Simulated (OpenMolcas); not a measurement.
**[NH4]+ (SMILES [NH4+]): levels of theory compared**

Wanted: a comparison of 6 runs (HF/STO-3G, B2PLYP/STO-3G, M06-2X/STO-3G, r2SCAN/STO-3G, MP2/STO-3G, CISD/STO-3G) of [NH4]+. 

The calculation is run with OpenMolcas 26.06.

**What is known from experiment.**

The rotational data for the gas-phase ion belong to the deuterated isotopologue $\mathrm{NH_3D^+}$, a prolate symmetric top. Its ground-state constant is $B_0 = 131412.1315 \pm 0.013$ MHz ($1\sigma$), from millimetre-wave action spectroscopy of ions in a 4 K trap, fitted together with earlier ro-vibrational data [2]. The $J_K = 1_0$–$0_0$ frequency, equal to $2B_0 - 4D_J$, is $262817 \pm 6$ MHz ($3\sigma$), derived from infrared laser spectra, in a discharge, of the isotopologue's $\nu_4$ band, which is an N–H stretch and not the bend that carries this label in $\mathrm{NH_4^+}$ [1]. Zero-point motion places $B_0$ slightly below the equilibrium constant.

The vibrational values come from infrared spectra of ions in ices. The $\nu_4$ bend lies near 1450 cm$^{-1}$ in unphotolysed HNCO/NH$_3$ ice warmed to 120 K [4], near 1475 cm$^{-1}$ in photolysed H$_2$O/CO$_2$/NH$_3$/O$_2$ ices at 160 K [4], and near 1490 cm$^{-1}$ in ion-irradiated H$_2$O:NH$_3$:CO ice at 13 K [3]. Differences in matrix, counterion and temperature may explain the spread. A broad feature at 3000 cm$^{-1}$ in the HNCO/NH$_3$ ice is assigned to $\nu_1$, following earlier literature, and blends with overtones and combinations [4]. That stretch is infrared-inactive in the free tetrahedral ion, so the feature is a doubtful measure of its frequency.

Sources

[1] "Improved determination of the 1(0)-0(0) rotational frequency of NH3D+ from the high resolution spectrum of the v4 infrared band" (2013, arXiv:1306.3792)
[2] "Laboratory rotational ground state transitions of NH$_3$D$^+$ and CF$^+$" (2016, arXiv:1607.02369)
[3] "Radiolysis of ammonia-containing ices by energetic, heavy and highly charged ions inside dense astrophysical environments" (2009, arXiv:0910.3595)
[4] "Origin of the 6.85 micron band near young stellar objects: The ammonium ion (NH4+) revisited" (2002, arXiv:astro-ph/0212230)

The runs below aren't set against these values.

### Step 1. Starting point

The species is [NH4]+ (5 atoms), meant as a singlet with charge +1. SMILES: `[NH4+]`. The N1–H3 distance was set to 1.791 Å, away from the relaxed value. At this shape a bond of the SMILES string is far longer than usual.

Bond lengths: N1–H2 1.024 Å, N1–H4 1.024 Å, N1–H5 1.024 Å. Angles: H2–N1–H4 109.5°, H2–N1–H5 109.5°, H4–N1–H5 109.5°.

### Step 2. The energy at HF/STO-3G (run 1)

input.xyz

```xyz
5

N      0.729297    -0.162108    -0.176397
H      1.182617    -0.609978     0.624613
H     -0.972430     0.216180     0.235210
H      0.753227    -0.795578    -0.980047
H      1.224447     0.703012    -0.408977
```

calc.input

```
* H4N Hartree-Fock
>>> EXPORT MOLCAS_PRINT=2

&GATEWAY
  BasLib
  $CurrDir
  Coord
  input.xyz
  Basis
  STO-3G
  Group
  NoSym

&SEWARD

&SCF
  Charge
  1
  Thresholds
  1e-10 1e-07 1e-07 1e-05
  PrOrbitals
  1 1
```

The basis set STO-3G is read from a file made from the Basis Set Exchange's data (not shown).

On the command line:

```bash
export MOLCAS_MEM=1860
pymolcas calc.input > calc.log
```

Standard output:

```text
--- Start Module: gateway ---
[...]
--- Stop Module: gateway /rc=_RC_ALL_IS_WELL_ ---
--- Start Module: seward ---
[...]
      Basis functions            9
--- Stop Module: seward /rc=_RC_ALL_IS_WELL_ ---
--- Start Module: scf ---
[...]
       Convergence after  12 Iterations
[...]
::    Total SCF energy                                -55.6829551888
[...]
      Total spin, S                                     0.0000000000
[...]
      Total electronic charge=   10.000000
      Total            charge=    1.000000
[...]
      Dipole Moment (debye):
      Origin of the operator (angstrom)=    0.6885   -0.1531   -0.1665
                   X= -2.0904E+00               Y=  4.6464E-01               Z=  5.0560E-01           Total=  2.2003E+00
      Center of Charge (angstrom)
[...]
--- Stop Module: scf /rc=_RC_ALL_IS_WELL_ ---
[...]
```

Run time: 1.6 s. Hardware: 1 thread of Arm Neoverse V1, shared host; peak memory 0.37 GiB.

### Step 3. A single-point energy at B2PLYP/STO-3G (run 2)

input.xyz is that of step 2.

calc.inp

```
>>> EXPORT MOLCAS_PRINT=2

&GATEWAY
 BASLIB = $CurrDir
 COORD = input.xyz
 BASIS = STO-3G
 GROUP = NoSym

&SEWARD
 GRIDINPUT
 Grid=UltraFine
 End of Grid

&SCF
 CHARGE = 1
 KSDFT = B2PLYP_SCF
 THRESHOLDS = 1e-10 1e-07 1e-07 1e-05
 PRORBITALS = 1 1

&MBPT2
 FROZEN = 1
```

The basis set STO-3G is read from a file made from the Basis Set Exchange's data (not shown).

On the command line:

```bash
export MOLCAS_MEM=1860
pymolcas calc.inp > calc.log
```

Standard output:

```text
--- Start Module: gateway ---
[...]
--- Stop Module: gateway /rc=_RC_ALL_IS_WELL_ ---
[...]
      Basis functions            9
[...]
--- Start Module: scf ---
[...]
       Convergence after  12 Iterations
[...]
::    Total KS-DFT energy                             -55.9244704636
[...]
      Total spin, S                                     0.0000000000
[...]
      Total electronic charge=   10.000000
      Total            charge=    1.000000
[...]
      Dipole Moment (debye):
      Origin of the operator (angstrom)=    0.6885   -0.1531   -0.1665
                   X= -1.7054E+00               Y=  3.7904E-01               Z=  4.1246E-01           Total=  1.7950E+00
      Center of Charge (angstrom)
[...]
--- Stop Module: scf /rc=_RC_ALL_IS_WELL_ ---
[...]
--- Start Module: mbpt2 ---
[...]
 ###    WARNING: MP2 implementation intended for RHF references only         ###
 ###############################################################################
MBPT2 WARNING: Reference function according to RunFile:KS-DFT
I'll assume you know what you're doing and continue
WARNING!
Default frozen orbitals as non valence orbitals is overwritten by user input.
Default values:   1
[...]
       Reference weight ( Cref**2 )         =        0.91752
::    Total MBPT2 energy                              -56.0423816389
[...]
      Total MBPT2 calculations                           0.03      0.04
--- Stop Module: mbpt2 /rc=_RC_ALL_IS_WELL_ ---
[...]
```

It took 4.2 s on 1 thread of Arm Neoverse V1, shared host; peak memory 0.37 GiB.

Runs 3 to 4 aren't shown in full; the table further down has their settings and results.

### Step 4. A single-point energy at MP2/STO-3G (run 5)

input.xyz is that of step 3.

calc.input

```
* H4N MP2

&GATEWAY
 BASLIB = $CurrDir
 COORD = input.xyz
 BASIS = STO-3G
 GROUP = NoSym

&SEWARD

&SCF
 CHARGE = 1
 THRESHOLDS = 1e-10 1e-07 1e-07 1e-05
 PRORBITALS = 1 1

&MBPT2
 FROZEN = 1
```

The basis set STO-3G is read from a file made from the Basis Set Exchange's data (not shown).

On the command line:

```bash
export MOLCAS_MEM=1860
pymolcas calc.input > calc.log
```

Standard output:

```text
--- Start Module: gateway ---
[...]
--- Stop Module: gateway /rc=_RC_ALL_IS_WELL_ ---
[...]
      Basis functions            9
[...]
--- Start Module: scf ---
[...]
       Convergence after  12 Iterations
[...]
::    Total SCF energy                                -55.6829551888
[...]
      Total spin, S                                     0.0000000000
[...]
      Total electronic charge=   10.000000
      Total            charge=    1.000000
[...]
      Dipole Moment (debye):
      Origin of the operator (angstrom)=    0.6885   -0.1531   -0.1665
                   X= -2.0904E+00               Y=  4.6464E-01               Z=  5.0560E-01           Total=  2.2003E+00
      Center of Charge (angstrom)
[...]
--- Stop Module: scf /rc=_RC_ALL_IS_WELL_ ---
--- Start Module: mbpt2 ---
[...]
WARNING!
Default frozen orbitals as non valence orbitals is overwritten by user input.
Default values:   1
[...]
       Reference weight ( Cref**2 )         =        0.95485
::    Total MBPT2 energy                              -55.7701612763
[...]
      Total MBPT2 calculations                           0.02      0.04
--- Stop Module: mbpt2 /rc=_RC_ALL_IS_WELL_ ---
[...]
```

It took 1.8 s on 1 thread of Arm Neoverse V1, shared host; peak memory 0.37 GiB.

### Step 5. A single-point energy at CISD/STO-3G (run 6)

input.xyz is that of step 4.

calc.input

```
>>> EXPORT MOLCAS_PRINT=2

&gateway
 baslib=$CurrDir
 coord=input.xyz
 basis=STO-3G
 group=NoSym

&seward

&scf
 charge=1
 thresholds=1e-10 1e-07 1e-07 1e-05
 prorbitals=1 1

&motra
 frozen=1

&guga
 electrons=8
 spin=1
 inactive=4
 active=0
 ciall=1

&cpf
 sdci
```

The basis set STO-3G is read from a file made from the Basis Set Exchange's data (not shown).

On the command line:

```bash
export MOLCAS_MEM=1860
pymolcas calc.input > calc.log
```

Standard output:

```text
--- Start Module: gateway ---
[...]
--- Stop Module: gateway /rc=_RC_ALL_IS_WELL_ ---
[...]
      Basis functions            9
[...]
       Convergence after  12 Iterations
[...]
::    Total SCF energy                                -55.6829551888
[...]
      Total spin, S                                     0.0000000000
[...]
      *** WARNING: Default frozen orbitals is overwritten by user input.
      *** Default values:   1
[...]
--- Start Module: guga ---
[...]
--- Stop Module: guga /rc=_RC_ALL_IS_WELL_ ---
--- Start Module: cpf ---
[...]
      Active orbitals                            0       0
[...]
      Spin quantum number                      0.0
[...]
     FINAL CI ENERGY           -55.79624823
     FINAL CORRELATION ENERGY   -0.11329304  REFERENCE ENERGY     -55.68295519
[...]
     REL. CI ENERGY            -55.79624823
[...]
      Total electronic charge=   10.000000
      Total            charge=    1.000000
[...]
      Dipole Moment (debye):
      Origin of the operator (angstrom)=    0.6885   -0.1531   -0.1665
                   X= -7.8999E-01               Y=  1.7556E-01               Z=  1.9106E-01           Total=  8.3151E-01
      Quadrupole Moment (debye*angstrom):
[...]
--- Stop Module: cpf /rc=_RC_ALL_IS_WELL_ ---
[...]
```

It took 1.9 s on 1 thread of Arm Neoverse V1, shared host; peak memory 0.37 GiB.

### Step 6. Overview of the runs

```csv
run,level,frozen core orbitals,integration grid,energy (Eh),HOMO energy (eV),LUMO energy (eV),HOMO–LUMO gap (eV),wall time
1,HF/STO-3G,–,–,-55.682955,-20.58,-4.70,15.88,1.6 s
2,B2PLYP/STO-3G,1,UltraFine,-55.956306,-18.67,-7.51,11.16,4.2 s
3,M06-2X/STO-3G,–,UltraFine,-56.034468,-18.75,-7.81,10.94,4.8 s
4,r2SCAN/STO-3G,–,UltraFine,-56.026768,-16.55,-10.14,6.40,5.4 s
5,MP2/STO-3G,1,–,-55.770161,-20.58,-4.70,15.88,1.8 s
6,CISD/STO-3G,1,–,-55.796248,-20.58,-4.70,15.88,1.9 s
```

### Step 7. Summary of results

```
                                         quantity         value
                              run 6: total energy  -55.79625 Eh
       run 6: HOMO energy (Hartree–Fock orbitals)     -20.58 eV
       run 6: LUMO energy (Hartree–Fock orbitals)      -4.70 eV
     run 6: HOMO–LUMO gap (Hartree–Fock orbitals)      15.88 eV
run 6: correlation energy (1 core orbital frozen)    -113.3 mEh
```

Below the HF energy at the same shape and in the same basis (STO-3G): MP2 -87.2 mEh; CISD -113.3 mEh. Over runs 1, 2, 3, 4 the HOMO–LUMO gap runs from 6.40 eV (r2SCAN/STO-3G) to 15.88 eV (HF/STO-3G). Exact exchange widens orbital gaps. For B2PLYP the log adds the whole second-order term; the table takes 0.27 of it, as the functional is defined. Totals of different functionals can't be ranked against each other. In runs 1, 2, 3, 4, 5, 6 the basis is minimal, so the values are rough. All runs together took 20 s, the longest 5.4 s.
